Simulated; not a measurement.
InSb:
```
CELL_PARAMETERS angstrom
      0.00000     3.27803     3.27803
      3.27803     0.00000     3.27803
      3.27803     3.27803     0.00000
ATOMIC_POSITIONS crystal
  Sb 0.75000 0.75000 0.75000
  In 0.00000 0.00000 0.00000
```

Relaxed with r²SCAN. Plane-wave PAW r²SCAN gives no gap.

**Question.** What gap does HSE06 give on the same cell (PAW)?

**Answer.** 0.26 eV. The hybrid was solved on a coarser mesh and at special points; its gap is the smallest among all of these. On such a mesh it can open a false gap in a semimetal.

| k | v1 r²SCAN | c1 r²SCAN | v1 HSE06 | c1 HSE06 |
|---|---|---|---|---|
| Γ | 0.00 | 0.02 | 0.00 | 0.26 |
| X | -2.23 | 1.57 | (withheld) | (withheld) |
| L | -0.99 | 0.77 | (withheld) | (withheld) |
| W | -2.67 | 3.71 | (withheld) | (withheld) |
| K | -1.89 | 1.88 | (withheld) | (withheld) |

**Question.** Top valence (v1) and lowest conduction level (c1) in eV from each method's valence maximum (which need not be a listed point): supply the withheld HSE06 values.

**Answer.** 
- L, v1 HSE06: -1.03
- L, c1 HSE06: 1.04
- X, v1 HSE06: -2.34
- X, c1 HSE06: 1.88
- W, v1 HSE06: -2.79
- W, c1 HSE06: 4.15
- K, v1 HSE06: -1.98
- K, c1 HSE06: 2.18

Cost on shared cores: the r²SCAN run (SCF on a 11×11×11 mesh, then bands and DOS) about 70 core-seconds (a rough figure), the HSE06 run (SCF on 6×6×6, then a few points) about 3 core-minutes (a rough figure); the tasks are unlike.

Space group F-43m (zinc blende). Symmetry was held in the r²SCAN relaxation. The measured gap is 0.26 eV (E0, Γ; static lattice; as given in arXiv:2302.06325), which this level misses. Scalar-relativistic: spin–orbit coupling is off unless named, which matters more the heavier the elements.

Potentials: the later of the program's two PAW sets.
